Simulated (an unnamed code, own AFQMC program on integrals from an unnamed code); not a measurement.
# SiNH2 (doublet): quantum Monte Carlo beside coupled cluster at scale of all distances = 1.989, cc-pVDZ

How near does AFQMC come to the top of the ladder for SiNH2 (doublet)?

Method: cc-pVDZ, frozen cores; program: unnamed code, Gaussian basis, and an in-house AFQMC program on its integrals; all values are calculated.

The runs, in order: PBE (unrestricted); r2SCAN (unrestricted); PBE0 (unrestricted); B3LYP (unrestricted); wB97M-V (unrestricted); B2PLYP (unrestricted); CCSD(T) on ROHF; CCSDT(Q) on ROHF; Phaseless AFQMC, CISD trial on ROHF; Phaseless AFQMC, single-determinant trial on ROHF; CCSD(T) on UHF; CCSDT(Q) on UHF; Phaseless AFQMC, CISD trial on UHF; Phaseless AFQMC, single-determinant trial on UHF.

## Step 1: What is computed

The geometry derives from a PBE0/def2-TZVP stationary point (not a proven minimum). All distances are scaled together.

4 atoms, charge 0, spin multiplicity 2.

Atoms are counted from 1 here; the program's logs count them from 0.

No contacts short enough for the rule that draws bonds.

## Step 2: PBE (unrestricted)

in.yaml reads:

```yaml
crystal:
  periodic: [false, false, false]
  atoms:
    - {symbol: Si, position_ang: [0.000000, 0.000000, 1.283962]}
    - {symbol: N, position_ang: [0.000000, 0.000000, -2.108213]}
    - {symbol: H, position_ang: [0.000000, 1.660800, -3.240080]}
    - {symbol: H, position_ang: [0.000000, -1.660800, -3.240080]}
basis:
  gaussian: {orbitals: cc-pVDZ}
magnetization: {spin_polarized: true, initial_magnetization: 1}
hamiltonian: {xc: {name: PBE}}
output: {orbitals: {seedname: orbitals}}
```

Started as:

```sh
> dft run in.yaml --threads 1 --pin off --events-out ev --progress --plain --max-ram 1382MiB
```

Output:

```text
Functional definition: PBE
  name "PBE"
  cite "Perdew, Burke & Ernzerhof, Phys. Rev. Lett. 77, 3865 (1996) doi:10.1103/PhysRevLett.77.3865"
  parent pbe
  parameter kappa = 0.804
  parameter beta = 0.06672455060314922
  exchange = pbe_x(kappa = kappa, mu = beta*pi^2/3)
  correlation = pbe_c(beta = beta)
552 factors; their error is unknown
mean field evaluation 1: about -9350.8077 eV, gradient 5.9e1 eV
mean field evaluation 2: about -8988.4292 eV, gradient 1.1e2 eV
mean field evaluation 4: about -9329.0296 eV, gradient 8.7e1 eV
mean field evaluation 8: about -9381.2895 eV, gradient 3.5e0 eV
mean field evaluation 16: about -9381.6640 eV, gradient 1.2e-3 eV
mean field evaluation 32: about -9381.9430 eV, gradient 1.9e-2 eV
mean field evaluation 64: about -9380.6643 eV, gradient 3.0e0 eV
mean field evaluation 96: about -9379.6712 eV, gradient 1.2e-3 eV
mean field evaluation 128: about -9382.1046 eV, gradient 5.3e-1 eV
mean field evaluation 160: about -9381.1193 eV, gradient 1.3e0 eV
mean field evaluation 192: about -9382.2081 eV, gradient 1.4e-2 eV
mean field evaluation 224: about -9376.8718 eV, gradient 1.8e1 eV
mean field evaluation 256: about -9382.1992 eV, gradient 3.4e-2 eV
mean field -9382.20828687 eV, -344.7897950533 hartree, gradient 2.8e-6 eV, S^2 2.552079; 17 other end points of the search recorded, 0 dependent functions left out
reference -9382.20832713 eV, -344.7897965327 hartree; 12, 11 occupied and 30, 31 virtual orbitals, 552 factors
Total energy: -9382.20832713 eV, -344.7897965327 hartree
```

Run time: 11 s. Hardware: 1 thread of Intel Xeon Platinum 8488C (Sapphire Rapids), shared host.

From the report: ⟨S²⟩ of the determinant 2.552 (pure doublet: 0.75). The determinant is far from a pure spin state, so its energy mixes those of several spin states (harmless only where they are near-degenerate, as at dissociation).

## Step 3: r2SCAN (unrestricted)

Changes to in.yaml since step 2:

```diff
@@ -10,3 +10,2 @@
 magnetization: {spin_polarized: true, initial_magnetization: 1}
-hamiltonian: {xc: {name: PBE}}
-output: {orbitals: {seedname: orbitals}}
+hamiltonian: {xc: {name: r2SCAN}}
```

The command is unchanged.

Output (excerpt; [...] marks lines left out):

```text
Functional definition: r2SCAN
  name "r2SCAN"
  cite "Furness, Kaplan, Ning, Perdew & Sun, J. Phys. Chem. Lett. 11, 8208 (2020) doi:10.1021/acs.jpclett.0c02405"
  cite "Furness, Kaplan, Ning, Perdew & Sun, J. Phys. Chem. Lett. 11, 9248 (2020) doi:10.1021/acs.jpclett.0c03077"
  parent r2scan
[...]
552 factors; their error is unknown
[...]
mean field -9386.63695419 eV, -344.9525455754 hartree, gradient 2.1e-6 eV, S^2 2.888197; 18 other end points of the search recorded, 0 dependent functions left out
reference -9386.63696748 eV, -344.9525460637 hartree; 12, 11 occupied and 30, 31 virtual orbitals, 552 factors
Total energy: -9386.63696748 eV, -344.9525460637 hartree
```

Run time: 23 s. Hardware: 1 thread of Intel Xeon Platinum 8488C (Sapphire Rapids), shared host.

From the report: ⟨S²⟩ of the determinant 2.888 (pure doublet: 0.75). The determinant is far from a pure spin state, so its energy mixes those of several spin states (harmless only where they are near-degenerate, as at dissociation).

## Step 4: PBE0 (unrestricted)

Changes to in.yaml since step 3:

```diff
@@ -10,2 +10,3 @@
 magnetization: {spin_polarized: true, initial_magnetization: 1}
-hamiltonian: {xc: {name: r2SCAN}}
+hamiltonian: {xc: {name: PBE0}}
+output: {orbitals: {seedname: orbitals}}
```

Launched as before.

Output (excerpt; [...] marks lines left out):

```text
Functional definition: PBE0
  name "PBE0"
  cite "Adamo & Barone, J. Chem. Phys. 110, 6158 (1999) doi:10.1063/1.478522"
  cite "Perdew, Burke & Ernzerhof, Phys. Rev. Lett. 77, 3865 (1996) doi:10.1103/PhysRevLett.77.3865"
  parent pbe
[...]
409 factors; integrals over basis functions are off by at most 8.8e-4 eV
[...]
mean field -9382.91193780 eV, -344.8156537482 hartree, gradient 7.8e-6 eV, S^2 3.010009; 13 other end points of the search recorded, 0 dependent functions left out
reference -9382.91196869 eV, -344.8156548832 hartree; 12, 11 occupied and 30, 31 virtual orbitals, 409 factors
Total energy: -9382.91196869 eV, -344.8156548832 hartree
```

Run time: 11 s. Hardware: 1 thread of Intel Xeon Platinum 8488C (Sapphire Rapids), shared host.

From the report: ⟨S²⟩ of the determinant 3.010 (pure doublet: 0.75). The determinant is far from a pure spin state, so its energy mixes those of several spin states (harmless only where they are near-degenerate, as at dissociation).

## Step 5: B3LYP (unrestricted)

Changes to in.yaml since step 4:

```diff
@@ -10,3 +10,2 @@
 magnetization: {spin_polarized: true, initial_magnetization: 1}
-hamiltonian: {xc: {name: PBE0}}
-output: {orbitals: {seedname: orbitals}}
+hamiltonian: {xc: {name: B3LYP}}
```

Launched as before.

Output (excerpt; [...] marks lines left out):

```text
Functional definition: B3LYP
  name "B3LYP"
  cite "Stephens, Devlin, Chabalowski & Frisch, J. Phys. Chem. 98, 11623 (1994) doi:10.1021/j100096a001"
  cite "Becke, Phys. Rev. A 38, 3098 (1988) doi:10.1103/PhysRevA.38.3098"
  cite "Lee, Yang & Parr, Phys. Rev. B 37, 785 (1988) doi:10.1103/PhysRevB.37.785"
  cite "Vosko, Wilk & Nusair, Can. J. Phys. 58, 1200 (1980) doi:10.1139/p80-159"
[...]
409 factors; integrals over basis functions are off by at most 8.8e-4 eV
[...]
mean field -9388.70057964 eV, -345.0283824119 hartree, gradient 1.8e-6 eV, S^2 2.825944; 17 other end points of the search recorded, 0 dependent functions left out
reference -9388.70083156 eV, -345.0283916698 hartree; 12, 11 occupied and 30, 31 virtual orbitals, 409 factors
Total energy: -9388.70083156 eV, -345.0283916698 hartree
```

Wall time 14 s (1 thread of Intel Xeon Platinum 8488C (Sapphire Rapids), shared host).

From the report: ⟨S²⟩ of the determinant 2.826 (pure doublet: 0.75). The determinant is far from a pure spin state, so its energy mixes those of several spin states (harmless only where they are near-degenerate, as at dissociation).

## Step 6: wB97M-V (unrestricted)

Changes to in.yaml since step 5:

```diff
@@ -10,2 +10,3 @@
 magnetization: {spin_polarized: true, initial_magnetization: 1}
-hamiltonian: {xc: {name: B3LYP}}
+hamiltonian: {xc: {name: wB97M-V}}
+output: {orbitals: {seedname: orbitals}}
```

The command is unchanged.

Output (excerpt; [...] marks lines left out):

```text
Functional definition: wB97M-V
  name "wB97M-V"
  cite "Mardirossian & Head-Gordon, J. Chem. Phys. 144, 214110 (2016) doi:10.1063/1.4952647"
  cite "Becke, J. Chem. Phys. 107, 8554 (1997) doi:10.1063/1.475007"
  cite "Vydrov & Van Voorhis, J. Chem. Phys. 133, 244103 (2010) doi:10.1063/1.3521275"
  # Of w^i u^j: cxij and so on, Table III.
[...]
  gx(w, u) = 1 - cx + cx01*u + cx10*w
  gss(w, u) = css00 + css04*u^4 + css10*w + css20*w^2 + css43*w^4*u^3
  gos(w, u) = cos00 + cos10*w + (cos20 + cos21*u)*w^2 + (cos60 + cos61*u)*w^6
[...]
      + integral(e_c_pw_mod_opposite_spin*gos(b97_w_opposite, b97_u_opposite)) + vv10(b, c)
409 factors; integrals over basis functions are off by at most 8.8e-4 eV
133 factors; integrals over basis functions are off by at most 1.9e-5 eV
[...]
mean field -9386.50523918 eV, -344.9477051381 hartree, gradient 4.5e-6 eV, S^2 2.988387; 4 other end points of the search recorded, 0 dependent functions left out
reference -9386.50527668 eV, -344.9477065161 hartree; 12, 11 occupied and 30, 31 virtual orbitals, 409 factors
Total energy: -9386.50527668 eV, -344.9477065161 hartree
```

Run time: 21 s. Hardware: 1 thread of Intel Xeon Platinum 8488C (Sapphire Rapids), shared host.

From the report: ⟨S²⟩ of the determinant 2.988 (pure doublet: 0.75). The determinant is far from a pure spin state, so its energy mixes those of several spin states (harmless only where they are near-degenerate, as at dissociation).

## Step 7: B2PLYP (unrestricted)

Changes to in.yaml since step 6:

```diff
@@ -10,3 +10,3 @@
 magnetization: {spin_polarized: true, initial_magnetization: 1}
-hamiltonian: {xc: {name: wB97M-V}}
-output: {orbitals: {seedname: orbitals}}
+hamiltonian: {xc: {name: B2PLYP}}
+correlation: {electrons: outside_noble_gas}
```

Launched as before.

Output (excerpt; [...] marks lines left out):

```text
Functional definition: B2PLYP
  name "B2PLYP"
  cite "Grimme, J. Chem. Phys. 124, 034108 (2006) doi:10.1063/1.2148954"
  cite "Becke, Phys. Rev. A 38, 3098 (1988) doi:10.1103/PhysRevA.38.3098"
  cite "Lee, Yang & Parr, Phys. Rev. B 37, 785 (1988) doi:10.1103/PhysRevB.37.785"
[...]
409 factors; integrals over basis functions are off by at most 8.8e-4 eV
[...]
mean field -9381.89696035 eV, -344.7783540149 hartree, gradient 5.3e-10 eV, S^2 3.247467; 14 other end points of the search recorded, 0 dependent functions left out
6 core orbitals not correlated: weight in the atoms' cores, before any rotation towards them, 1.000 or more for the frozen orbitals, at most 0.000 for the correlated occupied ones
reference -9381.89712060 eV, -344.7783599037 hartree; 6, 5 occupied and 30, 31 virtual orbitals, 409 factors
second order -4.56696144 eV of doubles, -0.00000000 eV of singles
Total energy: -9383.13020019 eV, -344.8236747428 hartree
```

Run time: 16 s. Hardware: 1 thread of Intel Xeon Platinum 8488C (Sapphire Rapids), shared host.

From the report: ⟨S²⟩ of the determinant 3.247 (pure doublet: 0.75). The determinant is far from a pure spin state, so its energy mixes those of several spin states (harmless only where they are near-degenerate, as at dissociation).

## Step 8: CCSD(T) on ROHF

Changes to in.yaml since step 7:

```diff
@@ -9,4 +9,3 @@
   gaussian: {orbitals: cc-pVDZ}
-magnetization: {spin_polarized: true, initial_magnetization: 1}
-hamiltonian: {xc: {name: B2PLYP}}
-correlation: {electrons: outside_noble_gas}
+magnetization: {spin_polarized: false, initial_magnetization: 1}
+correlation: {method: ccsd_t, electrons: outside_noble_gas, hamiltonian_folder: ham}
```

The command is unchanged.

Output (excerpt; [...] marks lines left out):

```text
Functional definition: HF
  name "HF"
  cite "Fock, Z. Phys. 61, 126 (1930) doi:10.1007/BF01340294"
  parent pbe
[...]
409 factors; integrals over basis functions are off by at most 8.8e-4 eV
[...]
mean field -9360.38226188 eV, -343.9877034290 hartree, gradient 3.7e-6 eV, S^2 0.750000; 41 other end points of the search recorded, 0 dependent functions left out
[...]
determinant -9360.38226188 eV, -343.9877034290 hartree, with singles and doubles -9370.39859881 eV, -344.3557970219 hartree
determinant -9360.38022687 eV, -343.9876286439 hartree, with singles and doubles -9370.45314594 eV, -344.3578015921 hartree
determinant -9360.27380429 eV, -343.9837176861 hartree, with singles and doubles -9370.18920416 eV, -344.3481019106 hartree
determinant -9360.06654983 eV, -343.9761012253 hartree, with singles and doubles -9367.87896433 eV, -344.2632021627 hartree
[...]
determinant -9360.38022687 eV, -343.9876286439 hartree, with singles and doubles -9370.64260472 eV, -344.3647640739 hartree
determinant -9360.27380429 eV, -343.9837176861 hartree, with singles and doubles -9370.52398519 eV, -344.3604048865 hartree
[...]
unrestricted determinant -9367.26828406 eV, -344.2407600767 hartree, S^2 3.5197
6 core orbitals not correlated: weight in the atoms' cores, before any rotation towards them, 1.000 or more for the frozen orbitals, at most 0.000 for the correlated occupied ones
reference -9360.38022687 eV, -343.9876286439 hartree; 6, 5 occupied and 30, 31 virtual orbitals, 409 factors
second order -7.48157420 eV of doubles, -0.09199952 eV of singles
cycle   1  -10.26237434 eV  change    3.5e-6 eV  update   7.7e-6
perturbative correction -0.57762567 eV, -0.0212273520 hartree
WARN: the results are in doubt because among natural orbitals the method converges to other amplitudes
Total energy: -9371.22022689 eV, -344.3859912969 hartree
In doubt: among natural orbitals the method converges to other amplitudes
```

Wall time 16 s (1 thread of Intel Xeon Platinum 8488C (Sapphire Rapids), shared host).

From the report: correlation -10.8400 eV; T1 0.119; largest double amplitude 0.29. Mind the lines of doubt at the end of the log.

This run also writes the integrals to the folder ham.

## Step 9: CCSDT(Q) on ROHF

Changes to in.yaml since step 8:

```diff
@@ -10,2 +10,2 @@
 magnetization: {spin_polarized: false, initial_magnetization: 1}
-correlation: {method: ccsd_t, electrons: outside_noble_gas, hamiltonian_folder: ham}
+correlation: {method: ccsdt_q, electrons: outside_noble_gas}
```

Launched as before.

Output (excerpt; [...] marks lines left out):

```text
Functional definition: HF
  name "HF"
  cite "Fock, Z. Phys. 61, 126 (1930) doi:10.1007/BF01340294"
  parent pbe
[...]
744 factors; integrals over basis functions are off by at most 1.7e-7 eV
[...]
mean field -9360.38237977 eV, -343.9877077616 hartree, gradient 3.6e-6 eV, S^2 0.750000; 41 other end points of the search recorded, 0 dependent functions left out
[...]
determinant -9360.38237977 eV, -343.9877077616 hartree, with singles and doubles -9370.39859057 eV, -344.3557967192 hartree
determinant -9360.38030613 eV, -343.9876315565 hartree, with singles and doubles -9370.45318500 eV, -344.3578030276 hartree
determinant -9360.27390705 eV, -343.9837214626 hartree, with singles and doubles -9370.18928251 eV, -344.3481047900 hartree
determinant -9360.06664187 eV, -343.9761046075 hartree, with singles and doubles -9367.87907221 eV, -344.2632061274 hartree
determinant -9359.79704149 eV, -343.9661969765 hartree, with singles and doubles -9367.64395317 eV, -344.2545656619 hartree
[...]
determinant -9360.38030613 eV, -343.9876315565 hartree, with singles and doubles -9370.64267033 eV, -344.3647664848 hartree
determinant -9360.27390705 eV, -343.9837214626 hartree, with singles and doubles -9370.52405634 eV, -344.3604075012 hartree
unrestricted determinant -9367.26832990 eV, -344.2407617613 hartree, S^2 3.5197
6 core orbitals not correlated: weight in the atoms' cores, before any rotation towards them, 1.000 or more for the frozen orbitals, at most 0.000 for the correlated occupied ones
reference -9360.38030613 eV, -343.9876315565 hartree; 6, 5 occupied and 30, 31 virtual orbitals, 744 factors
second order -7.48166364 eV of doubles, -0.09199888 eV of singles
cycle   1  -8.20069168 eV  change   -6.2e-1 eV  update   1.8e-1
[...]
cycle 148  -11.10899094 eV  change   -5.1e-8 eV  update   4.2e-7
perturbative correction 0.13455075 eV, 0.0049446488 hartree
WARN: these amplitudes may be one of several solutions (largest doubles amplitude 0.72, level shift 0.00 eV)
WARN: in the space of 8 natural orbitals, full CI finds another state of this spin 1.082 eV below this run's state, or below the method's energy where it doesn't find this run's state
Total energy: -9371.35474632 eV, -344.3909347948 hartree
```

It took 1.7 min on 1 thread of Intel Xeon Platinum 8488C (Sapphire Rapids), shared host; peak memory 0.5 GiB.

From the report: correlation -10.9744 eV; T1 0.047; largest double amplitude 0.72. The report flags that the cluster equations may have other roots.

## Step 10: Phaseless AFQMC, CISD trial on ROHF

It reads the integrals that the CCSD(T) run on this determinant wrote.

Started as:

```sh
> afqmc ham --method phaseless --trial cisd --walkers 60 --populations 1 --least-time 40 --time-step 0.005 --steps-per-block 50 --equilibration-blocks 40 --max-blocks 300 --target-error 0.0008 --factor-cut 1e-05 --start spin_pure --seed 5503 --release-times 0.24,0.51,0.99,1.62,2.4 --release-step 0.03 --release-every 4 --taylor-order 6
```

Output:

```text
orbitals 36  electrons 6 5  factors 215 of 409
reference energy -343.98762864 Eh
CCSD correlation -0.37713758 Eh in 35 cycles, weight of the determinant in the CISD state 0.4778
energy of the start -344.364766 Eh
 block  time / (1/Eh)  mean weight  energy / Eh
     1     0.250  1.0002  -344.351436
     2     0.500  0.9987  -344.351377
     3     0.750  0.9994  -344.351375
     4     1.000  1.0024  -344.354473
     5     1.250  1.0012  -344.351005
     6     1.500  1.0021  -344.359031
     7     1.750  0.9996  -344.354126
     8     2.000  1.0005  -344.359639
     9     2.250  0.9984  -344.356648
    10     2.500  0.9988  -344.359179
    17     4.250  0.9999  -344.363864
    25     6.250  1.0004  -344.408792
    33     8.250  1.0016  -344.348767
    41    10.250  0.9989  -344.365606
    49    12.250  1.0026  -344.391744
    57    14.250  1.0013  -344.348348
    65    16.250  1.0027  -344.348938
    73    18.250  0.9977  -344.348574
    81    20.250  0.9998  -344.340744
    89    22.250  1.0004  -344.352431
    97    24.250  0.9998  -344.341273
   105    26.250  1.0006  -344.333123
   113    28.250  0.9941  -344.329287
   121    30.250  1.0012  -344.395434
   129    32.250  0.9976  -344.368678
   137    34.250  1.0016  -344.375896
   145    36.250  1.0015  -344.417179
   153    38.250  0.9979  -344.343747
   161    40.250  0.9994  -344.332530
   169    42.250  1.0001  -344.365377
   177    44.250  1.0029  -344.360271
   185    46.250  1.0005  -344.356782
   193    48.250  1.0011  -344.357794
   201    50.250  0.9986  -344.373910
   209    52.250  0.9944  -344.347929
   217    54.250  0.9991  -344.337122
   225    56.250  1.0007  -344.354393
   233    58.250  0.9990  -344.338096
   241    60.250  1.0005  -344.333996
   249    62.250  0.9977  -344.377186
   257    64.250  0.9994  -344.353310
   265    66.250  1.0006  -344.397574
   273    68.250  1.0037  -344.370007
   281    70.250  0.9990  -344.344080
   289    72.250  1.0031  -344.348374
   297    74.250  1.0009  -344.349672
   305    76.250  0.9903  -344.402812
   313    78.250  0.9991  -344.380448
   321    80.250  0.9993  -344.378140
   329    82.250  1.0011  -344.316732
   337    84.250  1.0028  -344.373048
blocks merged  error / Eh  count
     1  0.001177  300
     2  0.001418  150
     4  0.001511  75
     8  0.001395  37
    16  0.001004  18
    32  0.000859  9
released: time / (1/Eh)  energy / Eh  error  mean overlap
  0.24  -344.365024  0.002726  0.9889
  0.51  -344.372207  0.002875  0.9788
  0.99  -344.375173  0.004030  0.9803
  1.62  -344.384009  0.006180  0.9851
  2.40  -344.384187  0.008758  1.0099
energy -344.357307 +/- 0.001395 Eh
```

Energy -9370.4397 ± 0.0380 eV. Caveats: constraint bias not in the error; error above the target; other amplitudes.

## Step 11: Phaseless AFQMC, single-determinant trial on ROHF

It reads the integrals that the CCSD(T) run on this determinant wrote.

Started as:

```sh
> afqmc ham --method phaseless --trial hf --walkers 120 --populations 1 --least-time 40 --time-step 0.005 --steps-per-block 20 --equilibration-blocks 160 --max-blocks 600 --target-error 0.0024000000000000002 --factor-cut 1e-05 --start spin_pure --seed 4594 --taylor-order 6
```

Output:

```text
orbitals 36  electrons 6 5  factors 215 of 409
reference energy -343.98762864 Eh
CCSD correlation -0.37713758 Eh in 35 cycles, weight of the determinant in the CISD state 0.4778
energy of the start -343.987631 Eh
 block  time / (1/Eh)  mean weight  energy / Eh
     1     0.100  1.0012  -344.036833
     2     0.200  1.0020  -344.077194
     3     0.300  1.0030  -344.112348
     4     0.400  1.0023  -344.147915
     5     0.500  0.9994  -344.159448
     6     0.600  1.0025  -344.172933
     7     0.700  1.0024  -344.185751
     8     0.800  1.0003  -344.216779
     9     0.900  1.0000  -344.216548
    10     1.000  1.0016  -344.233683
    20     2.000  1.0013  -344.302077
    39     3.900  0.9977  -344.343818
    58     5.800  0.9983  -344.402891
    77     7.700  0.9989  -344.402410
    96     9.600  0.9982  -344.250534
   115    11.500  1.0013  -344.270824
   134    13.400  1.0004  -344.357240
   153    15.300  1.0015  -344.502387
   172    17.200  0.9993  -344.319116
   191    19.100  0.9978  -344.376913
   210    21.000  0.9979  -344.370129
   229    22.900  0.9996  -344.300826
   248    24.800  0.9981  -344.402457
   267    26.700  0.9992  -344.398291
   286    28.600  0.9984  -344.350807
   305    30.500  0.9901  -344.460893
   324    32.400  0.9976  -344.317489
   343    34.300  0.9961  -344.324379
   362    36.200  0.9970  -344.325787
   381    38.100  0.9997  -344.318299
   400    40.000  1.0031  -344.339892
   419    41.900  1.0019  -344.291382
   438    43.800  1.0000  -344.321999
   457    45.700  0.9991  -344.288007
   476    47.600  0.9988  -344.286418
   495    49.500  0.9991  -344.271059
   514    51.400  0.9985  -344.321575
   533    53.300  0.9977  -344.268635
   552    55.200  0.9995  -344.292062
   571    57.100  1.0002  -344.259450
   590    59.000  0.9978  -344.309312
   609    60.900  1.0004  -344.287162
   628    62.800  0.9999  -344.466966
   647    64.700  1.0059  -344.345914
   666    66.600  1.0003  -344.324680
   685    68.500  1.0037  -344.342829
   704    70.400  1.0015  -344.331238
   723    72.300  1.0015  -344.297059
   742    74.200  1.0020  -344.258514
blocks merged  error / Eh  count
     1  0.001888  600
     2  0.002459  300
     4  0.003150  150
     8  0.003851  75
    16  0.004896  37
    32  0.004950  18
    64  0.004928  9
energy -344.327907 +/- 0.004950 Eh
```

Energy -9369.6397 ± 0.1347 eV. Caveats: constraint bias not in the error; error above the target; other amplitudes.

(Continued in part 2 of 2.)
